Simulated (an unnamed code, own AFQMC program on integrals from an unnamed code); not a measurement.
# H₂OF (doublet): AFQMC on the coupled-cluster ladder at distance O1–H3 along a hydrogen transfer = 1.245 Å, cc-pVTZ

Aim: compute H₂OF (doublet) with auxiliary-field quantum Monte Carlo on the same integrals as coupled cluster, and set the energies side by side.

Computed with the unnamed code, Gaussian basis, and an in-house AFQMC program on its integrals; all values are calculated. Level: cc-pVTZ, frozen cores.

Plan: PBE (unrestricted); r2SCAN (unrestricted); CCSD(T) on UHF; PBE0 (unrestricted); B3LYP (unrestricted); CCSD(T) on UHF; wB97M-V (unrestricted); B2PLYP (unrestricted); CCSD(T) on UHF; Phaseless AFQMC, CISD trial on UHF.

## 1. The system

The geometry derives from fragments relaxed apart (PBE0/def2-TZVP) and kept rigid, so it is no stationary point. A hydrogen atom is moved between rigid fragments.

4 atoms, charge 0, spin multiplicity 2.

Atoms are counted from 1 here; the program's logs count them from 0.

Bond lengths: O1–H2 0.960 Å, O1–H3 1.245 Å, H3–F4 1.114 Å. Angles: H2–O1–H3 105.1°, O1–H3–F4 180.0°.

## 2. PBE (unrestricted)

The input, in.yaml:

```yaml
crystal:
  periodic: [false, false, false]
  atoms:
    - {symbol: O, position_ang: [-1.237943, -0.025232, 0.000000]}
    - {symbol: H, position_ang: [-1.487252, 0.901344, 0.000000]}
    - {symbol: H, position_ang: [0.007057, -0.025232, 0.000000]}
    - {symbol: F, position_ang: [1.121057, -0.025232, 0.000000]}
basis:
  gaussian: {orbitals: cc-pVTZ}
magnetization: {spin_polarized: true, initial_magnetization: 1}
hamiltonian: {xc: {name: PBE}}
output: {orbitals: {seedname: orbitals}}
```

Started as:

```
$ dft run in.yaml --threads 1 --pin off --events-out ev --progress --plain --max-ram 5632MiB --backend cpu
```

Standard output:

```text
Functional definition: PBE
  name "PBE"
  cite "Perdew, Burke & Ernzerhof, Phys. Rev. Lett. 77, 3865 (1996) doi:10.1103/PhysRevLett.77.3865"
  parent pbe
  parameter kappa = 0.804
  parameter beta = 0.06672455060314922
  exchange = pbe_x(kappa = kappa, mu = beta*pi^2/3)
  correlation = pbe_c(beta = beta)
433 factors; their error is unknown
mean field evaluation 1: about -4786.7865 eV, gradient 3.6e1 eV
mean field evaluation 2: about -4769.3169 eV, gradient 7.5e1 eV
mean field evaluation 4: about -4788.8628 eV, gradient 2.3e1 eV
mean field evaluation 8: about -4791.0497 eV, gradient 4.9e-1 eV
mean field evaluation 16: about -4791.0353 eV, gradient 4.0e-3 eV
mean field evaluation 32: about -4790.3036 eV, gradient 5.7e0 eV
mean field evaluation 64: about -4790.9338 eV, gradient 1.9e0 eV
mean field evaluation 96: about -4790.9140 eV, gradient 4.8e0 eV
mean field -4791.03533765 eV, -176.0673011783 hartree, gradient 1.7e-6 eV, S^2 0.752050; 10 other end points of the search recorded, 0 dependent functions left out
reference -4791.03535345 eV, -176.0673017588 hartree; 10, 9 occupied and 78, 79 virtual orbitals, 433 factors
Total energy: -4791.03535345 eV, -176.0673017588 hartree
```

It took 4.2 s on 1 thread of AMD EPYC 7R13 (Zen 3), shared host; peak memory 1.8 GiB.

From the report: ⟨S²⟩ of the determinant 0.752 (pure doublet: 0.75).

## 3. r2SCAN (unrestricted)

in.yaml: that of step 2 with these lines changed.

```diff
@@ -10,3 +10,2 @@
 magnetization: {spin_polarized: true, initial_magnetization: 1}
-hamiltonian: {xc: {name: PBE}}
-output: {orbitals: {seedname: orbitals}}
+hamiltonian: {xc: {name: r2SCAN}}
```

The command is unchanged.

Standard output:

```text
Functional definition: r2SCAN
  name "r2SCAN"
  cite "Furness, Kaplan, Ning, Perdew & Sun, J. Phys. Chem. Lett. 11, 8208 (2020) doi:10.1021/acs.jpclett.0c02405"
  cite "Furness, Kaplan, Ning, Perdew & Sun, J. Phys. Chem. Lett. 11, 9248 (2020) doi:10.1021/acs.jpclett.0c03077"
  parent r2scan
  parameter k0 = 0.174
  parameter k1 = 0.065
  parameter a1 = 4.9479
  exchange = r2scan_x(k0 = k0, k1 = k1, a1 = a1)
  correlation = r2scan_c
433 factors; their error is unknown
mean field evaluation 1: about -4791.3549 eV, gradient 2.7e1 eV
mean field evaluation 2: about -4788.7759 eV, gradient 3.8e1 eV
mean field evaluation 4: about -4793.1675 eV, gradient 9.7e0 eV
mean field evaluation 8: about -4793.5456 eV, gradient 1.2e-1 eV
mean field evaluation 16: about -4793.5305 eV, gradient 1.9e-3 eV
mean field evaluation 32: about -4793.3286 eV, gradient 1.6e0 eV
mean field evaluation 64: about -4793.4151 eV, gradient 1.5e0 eV
mean field -4793.53047301 eV, -176.1589957114 hartree, gradient 5.4e-6 eV, S^2 0.753962; 7 other end points of the search recorded, 0 dependent functions left out
reference -4793.53047755 eV, -176.1589958783 hartree; 10, 9 occupied and 78, 79 virtual orbitals, 433 factors
Total energy: -4793.53047755 eV, -176.1589958783 hartree
```

It took 8 s on 1 thread of AMD EPYC 7R13 (Zen 3), shared host; peak memory 1.8 GiB.

From the report: ⟨S²⟩ of the determinant 0.754 (pure doublet: 0.75).

## 4. CCSD(T) on UHF

in.yaml: that of step 3 with these lines changed.

```diff
@@ -10,2 +10,2 @@
 magnetization: {spin_polarized: true, initial_magnetization: 1}
-hamiltonian: {xc: {name: r2SCAN}}
+correlation: {method: ccsd_t, electrons: outside_noble_gas, hamiltonian_folder: ham}
```

Started as:

```
$ dft run in.yaml --threads 1 --pin off --events-out ev --progress --plain --max-ram 16896MiB --backend cuda --devices 0, --max-vram 18GiB
```

Standard output:

```text
Functional definition: HF
  name "HF"
  cite "Fock, Z. Phys. 61, 126 (1930) doi:10.1007/BF01340294"
  parent pbe
  exchange = exact_x
  correlation = 0
537 factors; integrals over basis functions are off by at most 1.5e-3 eV
mean field evaluation 1: about -4772.1689 eV, gradient 2.4e1 eV
mean field evaluation 2: about -4772.1704 eV, gradient 2.4e1 eV
mean field evaluation 4: about -4774.1083 eV, gradient 1.9e0 eV
mean field evaluation 8: about -4774.1446 eV, gradient 1.8e-3 eV
mean field evaluation 16: about -4774.1423 eV, gradient 2.8e-1 eV
mean field evaluation 32: about -4773.8032 eV, gradient 2.9e0 eV
mean field evaluation 64: about -4773.5331 eV, gradient 1.2e0 eV
mean field evaluation 96: about -4771.7742 eV, gradient 5.9e-3 eV
mean field evaluation 128: about -4771.7178 eV, gradient 1.0e-1 eV
mean field evaluation 160: about -4771.7300 eV, gradient 4.4e-1 eV
mean field evaluation 192: about -4771.7444 eV, gradient 3.7e-1 eV
mean field evaluation 224: about -4771.7742 eV, gradient 7.2e-4 eV
mean field -4774.14464337 eV, -175.4465796124 hartree, gradient 5.6e-6 eV, S^2 0.756724; 9 other end points of the search recorded, 0 dependent functions left out
determinant -4774.14464337 eV, -175.4465796124 hartree, with singles and doubles -4787.65029019 eV, -175.9429029785 hartree
determinant -4773.60478281 eV, -175.4267401026 hartree, with singles and doubles -4787.37562828 eV, -175.9328093395 hartree
determinant -4771.77417458 eV, -175.3594664913 hartree, with singles and doubles -4785.06757968 eV, -175.8479901180 hartree
determinant -4771.70677287 eV, -175.3569895238 hartree, with singles and doubles -4785.15803857 eV, -175.8513144209 hartree
determinant -4771.51014052 eV, -175.3497634183 hartree, with singles and doubles -4786.12937363 eV, -175.8870103260 hartree
determinant -4774.14464337 eV, -175.4465796124 hartree, with singles and doubles -4787.64281999 eV, -175.9426284536 hartree
determinant -4773.60478281 eV, -175.4267401026 hartree, with singles and doubles -4787.37564337 eV, -175.9328098939 hartree
2 core orbitals not correlated: weight in the atoms' cores, before any rotation towards them, 1.000 or more for the frozen orbitals, at most 0.000 for the correlated occupied ones
reference -4774.14464337 eV, -175.4465796124 hartree; 8, 7 occupied and 78, 79 virtual orbitals, 537 factors
second order -13.13479660 eV of doubles, -0.00000000 eV of singles
cycle   1  -13.49817904 eV  change   -2.4e-6 eV  update   3.9e-6
perturbative correction -0.36127796 eV, -0.0132767202 hartree
Total energy: -4788.00410037 eV, -175.9559052630 hartree
```

It took 15 s on 1 × NVIDIA H100 80GB HBM3 with 1 thread of AMD EPYC 7R13 (Zen 3), shared host; peak host memory 1.8 GiB.

From the report: ⟨S²⟩ of the determinant 0.757 (pure doublet: 0.75); correlation -13.8595 eV; T1 0.015; largest double amplitude 0.03.

This run also writes the integrals to the folder ham.

## 5. PBE0 (unrestricted)

in.yaml: that of step 4 with these lines changed.

```diff
@@ -10,2 +10,3 @@
 magnetization: {spin_polarized: true, initial_magnetization: 1}
-correlation: {method: ccsd_t, electrons: outside_noble_gas, hamiltonian_folder: ham}
+hamiltonian: {xc: {name: PBE0}}
+output: {orbitals: {seedname: orbitals}}
```

Started as:

```
$ dft run in.yaml --threads 1 --pin off --events-out ev --progress --plain --max-ram 5632MiB --backend cpu
```

Standard output:

```text
Functional definition: PBE0
  name "PBE0"
  cite "Adamo & Barone, J. Chem. Phys. 110, 6158 (1999) doi:10.1063/1.478522"
  cite "Perdew, Burke & Ernzerhof, Phys. Rev. Lett. 77, 3865 (1996) doi:10.1103/PhysRevLett.77.3865"
  parent pbe
  parameter a = 0.25
  parameter kappa = 0.804
  parameter beta = 0.06672455060314922
  exchange = (1 - a)*pbe_x(kappa = kappa, mu = beta*pi^2/3) + a*exact_x
  correlation = pbe_c(beta = beta)
433 factors; their error is unknown
mean field evaluation 1: about -4788.6873 eV, gradient 2.7e1 eV
mean field evaluation 2: about -4780.3655 eV, gradient 5.5e1 eV
mean field evaluation 4: about -4790.6119 eV, gradient 4.5e0 eV
mean field evaluation 8: about -4790.6898 eV, gradient 6.9e-2 eV
mean field evaluation 16: about -4790.6886 eV, gradient 3.2e-5 eV
mean field evaluation 32: about -4790.6895 eV, gradient 1.0e-3 eV
mean field -4790.68950522 eV, -176.0545920710 hartree, gradient 7.7e-6 eV, S^2 0.753801; 6 other end points of the search recorded, 0 dependent functions left out
reference -4790.68951641 eV, -176.0545924822 hartree; 10, 9 occupied and 78, 79 virtual orbitals, 433 factors
Total energy: -4790.68951641 eV, -176.0545924822 hartree
```

Wall time 4.5 s (1 thread of AMD EPYC 7R13 (Zen 3), shared host); peak memory 1.8 GiB.

From the report: ⟨S²⟩ of the determinant 0.754 (pure doublet: 0.75).

## 6. B3LYP (unrestricted)

in.yaml: that of step 5 with these lines changed.

```diff
@@ -10,3 +10,2 @@
 magnetization: {spin_polarized: true, initial_magnetization: 1}
-hamiltonian: {xc: {name: PBE0}}
-output: {orbitals: {seedname: orbitals}}
+hamiltonian: {xc: {name: B3LYP}}
```

Same command.

Standard output:

```text
Functional definition: B3LYP
  name "B3LYP"
  cite "Stephens, Devlin, Chabalowski & Frisch, J. Phys. Chem. 98, 11623 (1994) doi:10.1021/j100096a001"
  cite "Becke, Phys. Rev. A 38, 3098 (1988) doi:10.1103/PhysRevA.38.3098"
  cite "Lee, Yang & Parr, Phys. Rev. B 37, 785 (1988) doi:10.1103/PhysRevB.37.785"
  cite "Vosko, Wilk & Nusair, Can. J. Phys. 58, 1200 (1980) doi:10.1139/p80-159"
  parameter a0 = 0.2
  parameter ax = 0.72
  parameter ac = 0.81
  exchange = (1 - a0 - ax)*slater_x + ax*b88_x + a0*exact_x
  correlation = (1 - ac)*vwn_rpa_c + ac*lyp_c
433 factors; their error is unknown
mean field evaluation 1: about -4793.3901 eV, gradient 2.8e1 eV
mean field evaluation 2: about -4784.4037 eV, gradient 5.8e1 eV
mean field evaluation 4: about -4795.5485 eV, gradient 5.2e0 eV
mean field evaluation 8: about -4795.6565 eV, gradient 2.0e-1 eV
mean field evaluation 16: about -4795.6511 eV, gradient 3.2e-4 eV
mean field evaluation 32: about -4795.6530 eV, gradient 7.5e-2 eV
mean field -4795.65308670 eV, -176.2370003257 hartree, gradient 5.8e-6 eV, S^2 0.754041; 6 other end points of the search recorded, 0 dependent functions left out
reference -4795.65320853 eV, -176.2370048030 hartree; 10, 9 occupied and 78, 79 virtual orbitals, 433 factors
Total energy: -4795.65320853 eV, -176.2370048030 hartree
```

Wall time 4.9 s (1 thread of AMD EPYC 7R13 (Zen 3), shared host); peak memory 1.8 GiB.

From the report: ⟨S²⟩ of the determinant 0.754 (pure doublet: 0.75).

## 7. CCSD(T) on UHF

in.yaml: that of step 6 with these lines changed.

```diff
@@ -8,4 +8,4 @@
 basis:
-  gaussian: {orbitals: cc-pVTZ}
+  gaussian: {orbitals: def2-TZVPP}
 magnetization: {spin_polarized: true, initial_magnetization: 1}
-hamiltonian: {xc: {name: B3LYP}}
+correlation: {method: ccsd_t, electrons: outside_noble_gas}
```

Started as:

```
$ dft run in.yaml --threads 1 --pin off --events-out ev --progress --plain --max-ram 16896MiB --backend cuda --devices 0, --max-vram 18GiB
```

Standard output:

```text
Functional definition: HF
  name "HF"
  cite "Fock, Z. Phys. 61, 126 (1930) doi:10.1007/BF01340294"
  parent pbe
  exchange = exact_x
  correlation = 0
576 factors; integrals over basis functions are off by at most 1.3e-3 eV
mean field evaluation 1: about -4772.4675 eV, gradient 2.3e1 eV
mean field evaluation 2: about -4772.4688 eV, gradient 2.3e1 eV
mean field evaluation 4: about -4774.4357 eV, gradient 2.0e0 eV
mean field evaluation 8: about -4774.4749 eV, gradient 2.0e-3 eV
mean field evaluation 16: about -4774.4346 eV, gradient 2.0e0 eV
mean field evaluation 32: about -4773.9388 eV, gradient 1.1e0 eV
mean field evaluation 64: about -4773.5839 eV, gradient 2.3e0 eV
mean field evaluation 96: about -4772.1080 eV, gradient 2.4e-2 eV
mean field evaluation 128: about -4772.0471 eV, gradient 1.2e-1 eV
mean field evaluation 160: about -4772.9437 eV, gradient 9.4e0 eV
mean field -4774.47492945 eV, -175.4587174020 hartree, gradient 2.5e-6 eV, S^2 0.756837; 9 other end points of the search recorded, 0 dependent functions left out
determinant -4774.47492945 eV, -175.4587174020 hartree, with singles and doubles -4787.93946025 eV, -175.9535297823 hartree
determinant -4773.91078831 eV, -175.4379855975 hartree, with singles and doubles -4787.64119514 eV, -175.9425687416 hartree
determinant -4772.10800100 eV, -175.3717343859 hartree, with singles and doubles -4785.35313277 eV, -175.8584840003 hartree
determinant -4772.03080286 eV, -175.3688974063 hartree, with singles and doubles -4785.44930384 eV, -175.8620182220 hartree
determinant -4771.86911971 eV, -175.3629556603 hartree, with singles and doubles -4786.40994874 eV, -175.8973212709 hartree
determinant -4774.47492945 eV, -175.4587174020 hartree, with singles and doubles -4787.93126214 eV, -175.9532285074 hartree
determinant -4773.91078831 eV, -175.4379855975 hartree, with singles and doubles -4787.63787532 eV, -175.9424467406 hartree
2 core orbitals not correlated: weight in the atoms' cores, before any rotation towards them, 1.000 or more for the frozen orbitals, at most 0.000 for the correlated occupied ones
reference -4774.47492945 eV, -175.4587174020 hartree; 8, 7 occupied and 80, 81 virtual orbitals, 576 factors
second order -13.08270752 eV of doubles, -0.00000000 eV of singles
cycle   1  -13.45633546 eV  change   -2.8e-6 eV  update   3.5e-6
perturbative correction -0.35920202 eV, -0.0132004306 hartree
Total energy: -4788.29046692 eV, -175.9664290396 hartree
```

It took 14 s on 1 × NVIDIA H100 80GB HBM3 with 1 thread of AMD EPYC 7R13 (Zen 3), shared host; peak host memory 1.8 GiB.

From the report: ⟨S²⟩ of the determinant 0.757 (pure doublet: 0.75); correlation -13.8155 eV; T1 0.015; largest double amplitude 0.02.

(Continued in part 2 of 2.)
